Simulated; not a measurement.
# C₂H₄N₂O: one molecule under many settings, part 2 of 2

Gaussian basis; the settings change from run to run. Earlier steps stand in the parts before.

### 9 PBEsol/def2-TZVPP

Set apart from the defaults: atoms shaken by 0.15 Å.

Contents of in.yaml:

```yaml
crystal:
  periodic: [false, false, false]
  atoms:
    - {symbol: C, position_ang: [0.194397, 1.215695, -0.842039]}
    - {symbol: N, position_ang: [-0.040743, 0.071133, -0.995620]}
    - {symbol: C, position_ang: [0.109085, -0.363567, 0.302784]}
    - {symbol: N, position_ang: [0.013206, -1.993811, 0.686081]}
    - {symbol: O, position_ang: [-0.317731, 0.122019, 1.461347]}
    - {symbol: H, position_ang: [-0.112536, 1.803910, -0.295824]}
    - {symbol: H, position_ang: [0.533367, 1.799082, -2.033069]}
    - {symbol: H, position_ang: [0.205451, -2.136373, -0.208723]}
    - {symbol: H, position_ang: [-0.360515, -0.352115, 2.024446]}
basis:
  gaussian: {orbitals: def2-TZVPP}
hamiltonian: {xc: {name: PBEsol}}
output: {forces: true}
```

Command:

```console
dft run in.yaml --threads 2 --pin off --events-out ev --progress --plain --max-ram 4352MiB
```

Output:

```text
Functional definition: PBEsol
  name "PBEsol"
  cite "Perdew et al., Phys. Rev. Lett. 100, 136406 (2008) doi:10.1103/PhysRevLett.100.136406"
  cite "Perdew, Burke & Ernzerhof, Phys. Rev. Lett. 77, 3865 (1996) doi:10.1103/PhysRevLett.77.3865"
  parent pbesol
  exchange = pbesol_x
  correlation = pbesol_c
1057 factors; their error is unknown
mean field evaluation 1: about -7106.5996 eV, gradient 9.4e1 eV
mean field evaluation 2: about -6986.9200 eV, gradient 1.8e2 eV
mean field evaluation 4: about -7119.0621 eV, gradient 3.6e1 eV
mean field evaluation 8: about -7123.1758 eV, gradient 2.2e0 eV
mean field evaluation 16: about -7123.1659 eV, gradient 1.4e-2 eV
mean field -7123.16590019 eV, -261.7715185767 hartree, gradient 1.2e-5 eV, S^2 0.000000; 0 other end points of the search recorded, 0 dependent functions left out
the calculation of the forces begins
reference -7123.16593376 eV, -261.7715198103 hartree; 19, 19 occupied and 192, 192 virtual orbitals, 1057 factors
Total energy: -7123.16593376 eV, -261.7715198103 hartree
Atom 0 at     0.194397     1.215695    -0.842039 Å, force     6.466124     1.694279   -16.591951 eV/Å
Atom 1 at    -0.040743     0.071133    -0.995620 Å, force     0.794228    -8.308792     2.012497 eV/Å
Atom 2 at     0.109085    -0.363567     0.302784 Å, force    -4.061681   -11.611787     4.811837 eV/Å
Atom 3 at     0.013206    -1.993811     0.686081 Å, force     0.404972     7.411061     2.445061 eV/Å
Atom 4 at    -0.317731     0.122019     1.461347 Å, force     1.772111    22.111713   -21.668861 eV/Å
Atom 5 at    -0.112536     1.803910    -0.295824 Å, force    -4.520326    10.728147    11.407741 eV/Å
Atom 6 at     0.533367     1.799082    -2.033069 Å, force    -0.880414    -0.910800     3.113723 eV/Å
Atom 7 at     0.205451    -2.136373    -0.208723 Å, force     1.188782    -2.575312    -5.954006 eV/Å
Atom 8 at    -0.360515    -0.352115     2.024446 Å, force    -1.163798   -18.538509    20.423958 eV/Å
Dipole moment:    -0.010684     0.633821    -0.060131 e Å
```

It took 3.2 s on 2 threads of Arm Neoverse V1, shared host.

Largest force 31.010 eV/Å, dipole 3.06 D.

### 10 PBEsol/6-31G

This run has charge -1, multiplicity 2, a point charge of -1.00 e beside it.

Contents of in.yaml:

```yaml
crystal:
  periodic: [false, false, false]
  atoms:
    - {symbol: C, position_ang: [0.202319, 1.255164, -0.979304]}
    - {symbol: N, position_ang: [0.227141, -0.007977, -0.903636]}
    - {symbol: C, position_ang: [-0.049072, -0.613524, 0.331983]}
    - {symbol: N, position_ang: [-0.057165, -1.863436, 0.507780]}
    - {symbol: O, position_ang: [-0.312815, 0.223002, 1.351874]}
    - {symbol: H, position_ang: [-0.023007, 1.908212, -0.133864]}
    - {symbol: H, position_ang: [0.417776, 1.714834, -1.942382]}
    - {symbol: H, position_ang: [0.163199, -2.325220, -0.369559]}
    - {symbol: H, position_ang: [-0.479775, -0.337354, 2.119909]}
basis:
  gaussian: {orbitals: 6-31G, point_charges: [{charge: -1.00, position_ang: [3.675, 0.937, -0.922]}]}
total_charge: -1
magnetization: {spin_polarized: true, initial_magnetization: 1}
hamiltonian: {xc: {name: PBEsol}}
output: {forces: true}
```

The command is unchanged.

Output:

```text
Functional definition: PBEsol
  name "PBEsol"
  cite "Perdew et al., Phys. Rev. Lett. 100, 136406 (2008) doi:10.1103/PhysRevLett.100.136406"
  cite "Perdew, Burke & Ernzerhof, Phys. Rev. Lett. 77, 3865 (1996) doi:10.1103/PhysRevLett.77.3865"
  parent pbesol
  exchange = pbesol_x
  correlation = pbesol_c
721 factors; integrals over basis functions are off by at most 2.6e-4 eV
mean field evaluation 1: about -7116.1109 eV, gradient 3.8e1 eV
mean field evaluation 2: about -7084.0640 eV, gradient 8.3e1 eV
mean field evaluation 4: about -7122.6508 eV, gradient 6.1e0 eV
mean field evaluation 8: about -7122.8335 eV, gradient 4.6e-1 eV
mean field evaluation 16: about -7122.8149 eV, gradient 2.1e-4 eV
mean field -7122.81485274 eV, -261.7586178209 hartree, gradient 8.2e-5 eV, S^2 0.751973; 1 other end points of the search recorded, 0 dependent functions left out
the calculation of the forces begins
reference -7122.81487597 eV, -261.7586186745 hartree; 20, 19 occupied and 33, 34 virtual orbitals, 721 factors
Total energy: -7122.81487597 eV, -261.7586186745 hartree
Atom 0 at     0.202319     1.255164    -0.979304 Å, force    -0.554627     5.072936    -1.056358 eV/Å
Atom 1 at     0.227141    -0.007977    -0.903636 Å, force    -0.663331    -5.673278     2.234412 eV/Å
Atom 2 at    -0.049072    -0.613524     0.331983 Å, force     1.306613     3.310837    -5.638685 eV/Å
Atom 3 at    -0.057165    -1.863436     0.507780 Å, force    -0.627554    -4.901348     2.205784 eV/Å
Atom 4 at    -0.312815     0.223002     1.351874 Å, force    -0.646145     2.276903     1.779334 eV/Å
Atom 5 at    -0.023007     1.908212    -0.133864 Å, force     0.074871     0.496180     0.325927 eV/Å
Atom 6 at     0.417776     1.714834    -1.942382 Å, force     0.227368     0.390034    -0.313092 eV/Å
Atom 7 at     0.163199    -2.325220    -0.369559 Å, force     0.242699    -0.317919    -0.507101 eV/Å
Atom 8 at    -0.479775    -0.337354     2.119909 Å, force    -0.121254    -0.822535     1.046240 eV/Å
Dipole moment:     0.058202     0.206678     0.267599 e Å
```

Run time: 1.7 s. Hardware: 2 threads of Arm Neoverse V1, shared host.

Largest force 6.668 eV/Å, ⟨S²⟩ 0.752.

### 11 The runs in one table

```csv
level,charge,multiplicity,geometry,functions,energy (eV),time
MP2/def2-mTZVP,0,1,scaled,112,-7147.206,0.75 s
wB97X/def2-SVP,-1,2,relaxed,90,-7157.066,8.5 s
PBE-QIDH/aug-cc-pVTZ,0,1,relaxed,322,-7158.893,41 s
PBE0-DH/def2-TZVPP,0,1,relaxed,211,-7159.995,6.5 s
SPW92/def2-TZVP,0,1,relaxed,179,-7110.071,1.6 s
B2PLYP/aug-cc-pVTZ,0,1,relaxed,322,-7166.412,52 s
wB97/aug-cc-pVTZ,0,1,shaken,322,-7164.987,15 s
PBEsol/def2-TZVPP,0,1,shaken,211,-7123.166,3.2 s
PBEsol/6-31G,-1,2,"relaxed, point charge",53,-7122.815,1.7 s
```

### 12 Outcome

The summary covers parts 1 to 2.

```
                                         quantity                     value
                                             runs                         9
                                         quickest    MP2/def2-mTZVP, 0.75 s
                                          slowest  B2PLYP/aug-cc-pVTZ, 52 s
spread of total energies, same state and geometry                   56.3 eV
                  dipole, same state and geometry            1.88 to 2.19 D
```

**Reading.** B2PLYP/aug-cc-pVTZ took 69 times as long as MP2/def2-mTZVP. The jobs differ in tasks and options as well as level. Total energies at one charge and spin differ by 56 eV between levels, so only differences within one level mean anything. At the PBE0-D4/def2-TZVP geometry and in the same state, runs without warnings or point charges leave forces up to 0.87 eV/Å (SPW92/def2-TZVP), against 31.0 eV/Å where the atoms were moved. At that geometry and state the dipole changes by 16 % between the lowest and highest value.
